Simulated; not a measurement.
**AlBH5 (doublet): one geometry, many settings at distance Al1–H4 along a hydrogen transfer = 1.841 Å**

What do other methods and options give for AlBH5 (doublet) at this geometry, and how long do they take?

Computed with an electronic-structure code, Gaussian basis. Level: the settings change from run to run.

3 further runs of the same task are left out: 3 that didn't finish.

**1. The system**

The geometry derives from fragments relaxed apart (PBE0/def2-TZVP) and kept rigid, so it is no stationary point. A hydrogen atom is moved between rigid fragments.

7 atoms, charge 0, spin multiplicity 2.

Atoms are counted from 1 here; the program's logs count them from 0.

Bond lengths: Al1–H2 1.586 Å, Al1–H3 1.586 Å, Al1–H4 1.841 Å, H4–B5 1.272 Å, B5–H6 1.191 Å, B5–H7 1.191 Å. Angles: H2–Al1–H3 120.0°, H2–Al1–H4 120.0°, H3–Al1–H4 120.0°, Al1–H4–B5 180.0°, H4–B5–H6 115.3°, H4–B5–H7 115.3°, H6–B5–H7 129.4°.

**2. CCSD on ROHF/cc-pVDZ**

in.yaml reads:

```yaml
crystal:
  periodic: [false, false, false]
  atoms:
    - {symbol: Al, position_ang: [-0.962207, 0.000000, 0.000000]}
    - {symbol: H, position_ang: [-1.755131, 1.373384, 0.000000]}
    - {symbol: H, position_ang: [-1.755131, -1.373384, 0.000000]}
    - {symbol: H, position_ang: [0.878793, 0.000000, 0.000000]}
    - {symbol: B, position_ang: [2.150793, 0.000000, 0.000000]}
    - {symbol: H, position_ang: [2.659866, 0.000000, 1.077008]}
    - {symbol: H, position_ang: [2.659866, 0.000000, -1.077008]}
basis:
  gaussian: {orbitals: cc-pVDZ, fitting: {mean_field: def2-universal-jkfit}, point_charges: [{charge: 0.50, position_ang: [7.621, -0.783, 0.273]}]}
magnetization: {spin_polarized: false, initial_magnetization: 1}
correlation: {method: ccsd, electrons: outside_noble_gas}
```

Run with:

```bash
$ dft run in.yaml --threads 1 --pin off --events-out ev --progress --plain --max-ram 2393MiB
```

Standard output:

```text
Functional definition: HF
  name "HF"
  cite "Fock, Z. Phys. 61, 126 (1930) doi:10.1007/BF01340294"
  parent pbe
  exchange = exact_x
  correlation = 0
293 factors; integrals over basis functions are off by at most 4.0e-1 eV
mean field evaluation 1: about -7328.3264 eV, gradient 1.7e1 eV
mean field evaluation 2: about -7327.5722 eV, gradient 1.8e1 eV
mean field evaluation 4: about -7329.7193 eV, gradient 4.2e0 eV
mean field evaluation 8: about -7329.8365 eV, gradient 2.2e-4 eV
mean field evaluation 16: about -7329.6984 eV, gradient 9.8e-1 eV
mean field evaluation 32: about -7329.6341 eV, gradient 5.4e-2 eV
mean field evaluation 64: about -7329.6324 eV, gradient 3.6e-1 eV
mean field -7329.83650974 eV, -269.3665233914 hartree, gradient 1.1e-6 eV, S^2 0.750000; 7 other end points of the search recorded, 0 dependent functions left out
mean field evaluation 96: about -7329.7200 eV, gradient 4.7e-1 eV
determinant -7329.83650974 eV, -269.3665233914 hartree, with singles and doubles -7335.55877564 eV, -269.5768127843 hartree
determinant -7329.63432439 eV, -269.3590932168 hartree, with singles and doubles -7335.22694465 eV, -269.5646182203 hartree
determinant -7329.38245470 eV, -269.3498371764 hartree, with singles and doubles -7335.01027095 eV, -269.5566556090 hartree
determinant -7329.83650974 eV, -269.3665233914 hartree, with singles and doubles -7335.55879495 eV, -269.5768134943 hartree
determinant -7329.63432439 eV, -269.3590932168 hartree, with singles and doubles -7335.22709390 eV, -269.5646237053 hartree
determinant -7329.38245470 eV, -269.3498371764 hartree, with singles and doubles -7335.01025257 eV, -269.5566549334 hartree
6 core orbitals not correlated: weight in the atoms' cores, before any rotation towards them, 1.000 or more for the frozen orbitals, at most 0.000 for the correlated occupied ones
reference -7329.83650974 eV, -269.3665233914 hartree; 6, 5 occupied and 45, 46 virtual orbitals, 293 factors
second order -4.51078297 eV of doubles, -0.04736211 eV of singles
cycle   1  -5.72228977 eV  change   -4.6e-6 eV  update   3.0e-6
Total energy: -7335.55879952 eV, -269.5768136619 hartree
```

Wall time 6.5 s (1 thread of Arm Neoverse V1, shared host).

From the report: correlation -5.7223 eV; T1 0.015; largest double amplitude 0.04.

**3. BCCD(T) on UHF/cc-pVDZ**

Edit in.yaml of step 2 so:

```diff
@@ -11,4 +11,6 @@
 basis:
-  gaussian: {orbitals: cc-pVDZ, fitting: {mean_field: def2-universal-jkfit}, point_charges: [{charge: 0.50, position_ang: [7.621, -0.783, 0.273]}]}
-magnetization: {spin_polarized: false, initial_magnetization: 1}
-correlation: {method: ccsd, electrons: outside_noble_gas}
+  gaussian: {orbitals: cc-pVDZ}
+magnetization: {spin_polarized: true, initial_magnetization: 1}
+correlation: {method: bccd_t, electrons: valence}
+scf: {lower_state_search: off}
+output: {forces: true}
```

Launched as before.

Standard output:

```text
Functional definition: HF
  name "HF"
  cite "Fock, Z. Phys. 61, 126 (1930) doi:10.1007/BF01340294"
  parent pbe
  exchange = exact_x
  correlation = 0
these checks for a lower state are left out or cut short: starts, cluster_reference, orbital_swaps, neighbouring_geometries, increment
525 factors; integrals over basis functions are off by at most 1.3e-3 eV
mean field evaluation 1: about -7328.1181 eV, gradient 1.2e1 eV
mean field evaluation 2: about -7328.1521 eV, gradient 1.2e1 eV
mean field evaluation 4: about -7329.7153 eV, gradient 1.2e0 eV
mean field evaluation 8: about -7329.7380 eV, gradient 8.5e-4 eV
mean field -7329.73806510 eV, -269.3629056174 hartree, gradient 3.2e-6 eV, S^2 0.762522; 0 other end points of the search recorded, 0 dependent functions left out
6 core orbitals not correlated: weight in the atoms' cores, before any rotation towards them, 1.000 or more for the frozen orbitals, at most 0.000 for the correlated occupied ones
reference -7329.73806510 eV, -269.3629056174 hartree; 6, 5 occupied and 45, 46 virtual orbitals, 525 factors
second order -4.48670630 eV of doubles, -0.00000000 eV of singles
cycle   1  -5.33859109 eV  change   -8.5e-1 eV  update   6.8e-2
cycle   2  -5.63269902 eV  change   -2.9e-1 eV  update   2.4e-2
cycle   3  -5.64471353 eV  change   -1.2e-2 eV  update   7.7e-3
cycle   4  -5.64249753 eV  change    2.2e-3 eV  update   3.3e-3
cycle   5  -5.64166156 eV  change    8.4e-4 eV  update   1.4e-3
cycle   6  -5.64153523 eV  change    1.3e-4 eV  update   5.4e-4
cycle   7  -5.64158694 eV  change   -5.2e-5 eV  update   2.1e-4
cycle   8  -5.64165487 eV  change   -6.8e-5 eV  update   8.6e-5
cycle   9  -5.64165323 eV  change    1.6e-6 eV  update   3.8e-5
cycle  10  -5.64163442 eV  change    1.9e-5 eV  update   1.3e-5
cycle  11  -5.64163229 eV  change    2.1e-6 eV  update   5.4e-6
cycle  12  -5.64163159 eV  change    7.0e-7 eV  update   2.5e-6
cycle  13  -5.64163331 eV  change   -1.7e-6 eV  update   9.8e-7
cycle  14  -5.64163358 eV  change   -2.7e-7 eV  update   3.8e-7
cycle  15  -5.64163347 eV  change    1.1e-7 eV  update   1.6e-7
perturbative correction -0.11708949 eV, -0.0043029593 hartree
the calculation of the forces begins
mean field evaluation 16: about -7329.7381 eV, gradient 3.2e-6 eV
Total energy: -7335.49678805 eV, -269.5745347826 hartree
Atom 0 at    -0.962207     0.000000     0.000000 Å, force     1.168397     0.000000    -0.000000 eV/Å
Atom 1 at    -1.755131     1.373384     0.000000 Å, force     0.402303     0.011524     0.000000 eV/Å
Atom 2 at    -1.755131    -1.373384     0.000000 Å, force     0.402303    -0.011524     0.000000 eV/Å
Atom 3 at     0.878793     0.000000     0.000000 Å, force    -2.176098    -0.000000    -0.000000 eV/Å
Atom 4 at     2.150793     0.000000     0.000000 Å, force     0.643856    -0.000000    -0.000000 eV/Å
Atom 5 at     2.659866     0.000000     1.077008 Å, force    -0.220381     0.000000     0.500519 eV/Å
Atom 6 at     2.659866     0.000000    -1.077008 Å, force    -0.220381     0.000000    -0.500519 eV/Å
Dipole moment:    -1.107999    -0.000000     0.000000 e Å
Checks for a lower state left out: starts, cluster_reference, orbital_swaps, neighbouring_geometries, increment
```

Run time: 11 s. Hardware: 1 thread of Arm Neoverse V1, shared host; peak memory 0.3 GiB.

From the report: ⟨S²⟩ of the determinant 0.763 (pure doublet: 0.75); correlation -5.7587 eV; largest double amplitude 0.04.

**4. CCSD(T) on ROHF/cc-pVDZ**

Edit in.yaml of step 3 so:

```diff
@@ -12,5 +12,4 @@
   gaussian: {orbitals: cc-pVDZ}
-magnetization: {spin_polarized: true, initial_magnetization: 1}
-correlation: {method: bccd_t, electrons: valence}
-scf: {lower_state_search: off}
-output: {forces: true}
+magnetization: {spin_polarized: false, initial_magnetization: 1}
+correlation: {method: ccsd_t, electrons: outside_noble_gas}
+accuracy: high
```

The command is unchanged.

Standard output:

```text
Functional definition: HF
  name "HF"
  cite "Fock, Z. Phys. 61, 126 (1930) doi:10.1007/BF01340294"
  parent pbe
  exchange = exact_x
  correlation = 0
1260 factors; integrals over basis functions are off by at most 3.9e-9 eV
mean field evaluation 1: about -7328.1409 eV, gradient 1.6e1 eV
mean field evaluation 2: about -7328.1730 eV, gradient 1.6e1 eV
mean field evaluation 4: about -7329.3049 eV, gradient 7.9e0 eV
mean field evaluation 8: about -7329.6431 eV, gradient 1.0e0 eV
mean field evaluation 16: about -7329.6513 eV, gradient 6.6e-9 eV
mean field evaluation 32: about -7329.5127 eV, gradient 1.2e-8 eV
mean field evaluation 64: about -7329.5127 eV, gradient 5.3e-3 eV
mean field evaluation 96: about -7329.6719 eV, gradient 6.3e-2 eV
mean field evaluation 128: about -7329.6690 eV, gradient 1.6e-1 eV
mean field evaluation 160: about -7329.6513 eV, gradient 1.7e-3 eV
mean field evaluation 192: about -7329.6560 eV, gradient 5.8e-3 eV
mean field evaluation 224: about -7329.5126 eV, gradient 7.9e-2 eV
mean field evaluation 256: about -7329.6560 eV, gradient 3.5e-8 eV
mean field -7329.67206666 eV, -269.3604802195 hartree, gradient 2.4e-8 eV, S^2 0.750000; 12 other end points of the search recorded, 0 dependent functions left out
mean field evaluation 288: about -7329.6104 eV, gradient 1.4e-1 eV
mean field evaluation 320: about -7329.7341 eV, gradient 4.1e-1 eV
determinant -7329.67206666 eV, -269.3604802195 hartree, with singles and doubles -7335.22213701 eV, -269.5644415430 hartree
determinant -7329.65598443 eV, -269.3598892085 hartree, with singles and doubles -7335.25146195 eV, -269.5655192145 hartree
determinant -7329.65132885 eV, -269.3597181193 hartree, with singles and doubles -7335.38267086 eV, -269.5703410531 hartree
determinant -7329.51272769 eV, -269.3546246204 hartree, with singles and doubles -7335.13636071 eV, -269.5612893221 hartree
determinant -7329.67206666 eV, -269.3604802195 hartree, with singles and doubles -7335.24908796 eV, -269.5654319721 hartree
determinant -7329.65598443 eV, -269.3598892085 hartree, with singles and doubles -7335.25155244 eV, -269.5655225402 hartree
determinant -7329.65132885 eV, -269.3597181193 hartree, with singles and doubles -7335.38267169 eV, -269.5703410837 hartree
determinant -7329.51272769 eV, -269.3546246204 hartree, with singles and doubles -7335.13635742 eV, -269.5612892012 hartree
mean field evaluation 352: about -7329.6110 eV, gradient 2.2e-1 eV
6 core orbitals not correlated: weight in the atoms' cores, before any rotation towards them, 1.000 or more for the frozen orbitals, at most 0.000 for the correlated occupied ones
reference -7329.65132885 eV, -269.3597181193 hartree; 6, 5 occupied and 45, 46 virtual orbitals, 1260 factors
second order -4.52972495 eV of doubles, -0.04678225 eV of singles
cycle   1  -5.73133958 eV  change    3.3e-6 eV  update   2.1e-6
cycle   2  -5.73133798 eV  change    1.6e-6 eV  update   1.4e-6
cycle   3  -5.73133678 eV  change    1.2e-6 eV  update   7.9e-7
cycle   4  -5.73133726 eV  change   -4.8e-7 eV  update   1.7e-7
cycle   5  -5.73133752 eV  change   -2.6e-7 eV  update   7.5e-8
cycle   6  -5.73133753 eV  change   -9.9e-9 eV  update   3.1e-8
cycle   7  -5.73133752 eV  change    8.2e-9 eV  update   2.0e-8
cycle   8  -5.73133746 eV  change    6.0e-8 eV  update   7.0e-8
cycle   9  -5.73133746 eV  change  -8.7e-10 eV  update   2.3e-8
cycle  10  -5.73133746 eV  change    5.0e-9 eV  update   7.4e-9
cycle  11  -5.73133746 eV  change  -7.0e-10 eV  update   3.0e-9
cycle  12  -5.73133746 eV  change  -2.8e-10 eV  update   1.1e-9
perturbative correction -0.11363776 eV, -0.0041761108 hartree
Total energy: -7335.49630407 eV, -269.5745169967 hartree
```

Wall time 26 s (1 thread of Arm Neoverse V1, shared host).

From the report: correlation -5.8450 eV; T1 0.015; largest double amplitude 0.04.

**5. CCSD(T) on UHF/cc-pVDZ**

Edit in.yaml of step 4 so:

```diff
@@ -12,4 +12,5 @@
   gaussian: {orbitals: cc-pVDZ}
-magnetization: {spin_polarized: false, initial_magnetization: 1}
+magnetization: {spin_polarized: true, initial_magnetization: 1}
 correlation: {method: ccsd_t, electrons: outside_noble_gas}
 accuracy: high
+output: {forces: true}
```

Launched as before.

Standard output:

```text
Functional definition: HF
  name "HF"
  cite "Fock, Z. Phys. 61, 126 (1930) doi:10.1007/BF01340294"
  parent pbe
  exchange = exact_x
  correlation = 0
1260 factors; integrals over basis functions are off by at most 3.9e-9 eV
mean field evaluation 1: about -7328.1186 eV, gradient 1.2e1 eV
mean field evaluation 2: about -7328.1517 eV, gradient 1.2e1 eV
mean field evaluation 4: about -7329.7156 eV, gradient 1.2e0 eV
mean field evaluation 8: about -7329.7381 eV, gradient 8.5e-4 eV
mean field evaluation 16: about -7328.1185 eV, gradient 1.2e1 eV
mean field evaluation 32: about -7329.6108 eV, gradient 1.9e-8 eV
mean field evaluation 64: about -7329.7372 eV, gradient 2.3e-8 eV
mean field evaluation 96: about -7329.6187 eV, gradient 4.8e-2 eV
mean field evaluation 128: about -7329.6108 eV, gradient 4.0e-5 eV
mean field evaluation 160: about -7329.6195 eV, gradient 2.8e0 eV
mean field evaluation 192: about -7329.6554 eV, gradient 1.6e0 eV
mean field evaluation 224: about -7329.6454 eV, gradient 1.7e0 eV
mean field evaluation 256: about -7329.6108 eV, gradient 2.7e-8 eV
mean field -7329.73810725 eV, -269.3629071665 hartree, gradient 4.9e-8 eV, S^2 0.762522; 10 other end points of the search recorded, 0 dependent functions left out
determinant -7329.73810725 eV, -269.3629071665 hartree, with singles and doubles -7335.38415964 eV, -269.5703957650 hartree
determinant -7329.73718738 eV, -269.3628733619 hartree, with singles and doubles -7335.25039075 eV, -269.5654798488 hartree
determinant -7329.73706496 eV, -269.3628688630 hartree, with singles and doubles -7335.25283043 eV, -269.5655695055 hartree
determinant -7329.61076790 eV, -269.3582275318 hartree, with singles and doubles -7335.13814138 eV, -269.5613547607 hartree
determinant -7329.73810725 eV, -269.3629071665 hartree, with singles and doubles -7335.38422182 eV, -269.5703980498 hartree
determinant -7329.73718738 eV, -269.3628733619 hartree, with singles and doubles -7335.25254914 eV, -269.5655591681 hartree
determinant -7329.73706496 eV, -269.3628688630 hartree, with singles and doubles -7335.25291983 eV, -269.5655727906 hartree
determinant -7329.61076790 eV, -269.3582275318 hartree, with singles and doubles -7335.13845778 eV, -269.5613663881 hartree
6 core orbitals not correlated: weight in the atoms' cores, before any rotation towards them, 1.000 or more for the frozen orbitals, at most 0.000 for the correlated occupied ones
reference -7329.73810725 eV, -269.3629071665 hartree; 6, 5 occupied and 45, 46 virtual orbitals, 1260 factors
second order -4.48675655 eV of doubles, -0.00000000 eV of singles
cycle   1  -5.64611253 eV  change    2.0e-6 eV  update   2.1e-6
cycle   2  -5.64611145 eV  change    1.1e-6 eV  update   1.4e-6
cycle   3  -5.64611044 eV  change    1.0e-6 eV  update   8.1e-7
cycle   4  -5.64611070 eV  change   -2.6e-7 eV  update   1.5e-7
cycle   5  -5.64611088 eV  change   -1.8e-7 eV  update   7.4e-8
cycle   6  -5.64611091 eV  change   -2.9e-8 eV  update   3.4e-8
cycle   7  -5.64611092 eV  change   -1.1e-8 eV  update   2.2e-8
cycle   8  -5.64611085 eV  change    6.7e-8 eV  update   7.0e-8
cycle   9  -5.64611084 eV  change    1.3e-8 eV  update   2.1e-8
cycle  10  -5.64611083 eV  change    4.0e-9 eV  update   6.5e-9
cycle  11  -5.64611083 eV  change   2.9e-10 eV  update   2.5e-9
cycle  12  -5.64611083 eV  change  -7.7e-11 eV  update  9.0e-10
perturbative correction -0.11216390 eV, -0.0041219475 hartree
the calculation of the forces begins
Total energy: -7335.49638199 eV, -269.5745198601 hartree
Atom 0 at    -0.962207     0.000000     0.000000 Å, force     1.167286     0.000000     0.000000 eV/Å
Atom 1 at    -1.755131     1.373384     0.000000 Å, force     0.402631     0.010961     0.000000 eV/Å
Atom 2 at    -1.755131    -1.373384     0.000000 Å, force     0.402631    -0.010961    -0.000000 eV/Å
Atom 3 at     0.878793     0.000000     0.000000 Å, force    -2.175264    -0.000000    -0.000000 eV/Å
Atom 4 at     2.150793     0.000000     0.000000 Å, force     0.643787    -0.000000     0.000000 eV/Å
Atom 5 at     2.659866     0.000000     1.077008 Å, force    -0.220535     0.000000     0.500029 eV/Å
Atom 6 at     2.659866     0.000000    -1.077008 Å, force    -0.220535     0.000000    -0.500029 eV/Å
Dipole moment:    -1.107945    -0.000000    -0.000000 e Å
```

It took 45 s on 1 thread of Arm Neoverse V1, shared host; peak memory 0.42 GiB.

From the report: ⟨S²⟩ of the determinant 0.763 (pure doublet: 0.75); correlation -5.7583 eV; T1 0.012; largest double amplitude 0.04.

**6. The runs in one table**

Where basis and cores are those of an earlier UCCSDT(Q)/cc-pVDZ run (-7335.5281 eV), and the state is the same kind, the miss against it is given.

```
                                       level         correlated  functions  energy (eV)  from UCCSDT(Q) (meV)   time
CCSD on ROHF/cc-pVDZ (beside a point charge)  outside noble gas         57   -7335.5588                        6.5 s
                      BCCD(T) on UHF/cc-pVDZ            valence         57   -7335.4968                  31.3   11 s
                     CCSD(T) on ROHF/cc-pVDZ  outside noble gas         57   -7335.4963                  31.8   26 s
                      CCSD(T) on UHF/cc-pVDZ  outside noble gas         57   -7335.4964                  31.7   45 s
```

**7. What came out**

| quantity | value |
| --- | --- |
| runs | 4 |
| quickest | CCSD on ROHF/cc-pVDZ (beside a point charge), 6.5 s |
| slowest | CCSD(T) on UHF/cc-pVDZ, 45 s |

In words: Total energies in different bases, with other cores or another treatment of relativity can't be set against each other. CCSD(T) on UHF/cc-pVDZ took 7 times as long as CCSD on ROHF/cc-pVDZ (beside a point charge); the jobs differ in more than the method. Among the correlated runs with a miss given, it spans +31 to +32 meV.
